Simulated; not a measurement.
Tetradymite Bi2Te3: PBE at its full settings (plane-wave cutoff 520 eV, 10×10×10 k mesh, Fermi–Dirac smearing 0.01 eV, scalar-relativistic PAW data made under PBE) and at cheaper ones, in a cell of 5 atoms with Γ-centred meshes.

| level and setting | equilibrium lattice constant a (Å) | c axis length (Å) | bulk modulus B0 (GPa) |
|---|---|---|---|
| PBE | 4.448 | 32.058 | 10.9 |
| PBE (Γ point alone) | 5.517 | 17.418 | 44.6 |
| PBE (2×2×2 k mesh) | (withheld) | (withheld) | (withheld) |
| PBE (4×4×4 k mesh) | 4.446 | 32.142 | 10.5 |
| PBE (6×6×6 k mesh) | 4.446 | 31.959 | 11.9 |
| PBE (Fermi-Dirac smearing of 0.3 eV) | 4.474 | 31.307 | 15.2 |

### Question
Fill in the missing entries.

### Answer

- PBE (2×2×2 k mesh), equilibrium lattice constant a (Å): 4.857
- PBE (2×2×2 k mesh), c axis length (Å): 23.675
- PBE (2×2×2 k mesh), bulk modulus B0 (GPa): 48.1

Largest shifts from the full settings: lattice constant a +24 % (PBE (Γ point alone)), against a difference of +1.41 % of the full result from the reference 4.386 Å (measured, temperature not stated, not corrected to a static lattice; as tabulated in Luo et al. (2012), arXiv:1308.1523); lattice parameter c -46 % (PBE (Γ point alone)), against a difference of +5.12 % of the full result from the reference 30.497 Å (measured, temperature not stated, not corrected to a static lattice; as tabulated in Luo et al. (2012), arXiv:1308.1523); bulk modulus +341 % (PBE (2×2×2 k mesh)), against a difference of -71 % of the full result from the reference 37 GPa (measured, temperature not stated, no zero-point or thermal correction, sources range from 32.5 to 39.5; as tabulated in Toher et al. (2017), arXiv:1611.05714).

Caveats: the cell comes from a level without a dispersion term, which matters for the spacing of layers, chains or molecules (PBE, PBE (Γ point alone), PBE (2×2×2 k mesh), PBE (4×4×4 k mesh), PBE (6×6×6 k mesh), PBE (Fermi-Dirac smearing of 0.3 eV)). The program's density-functional and Hartree–Fock values are scalar-relativistic unless marked +SOC, with PAW data made under PBE.

With the Γ point alone and with the 2×2×2 mesh, the relaxed cell collapses along c. With the 2×2×2 mesh the gaps between the layers close up, while with the Γ point alone the gaps stay open and the layers themselves flatten, with Bi and the outer Te almost in one plane. This is an artefact of too few k-points, so those rows' bulk moduli belong to collapsed structures, not to tetradymite as it really is.

Run with cheap settings on purpose, which may leave them unconverged: PBE (2×2×2 k mesh), PBE (4×4×4 k mesh), PBE (6×6×6 k mesh), PBE (Fermi-Dirac smearing of 0.3 eV), PBE (Γ point alone).
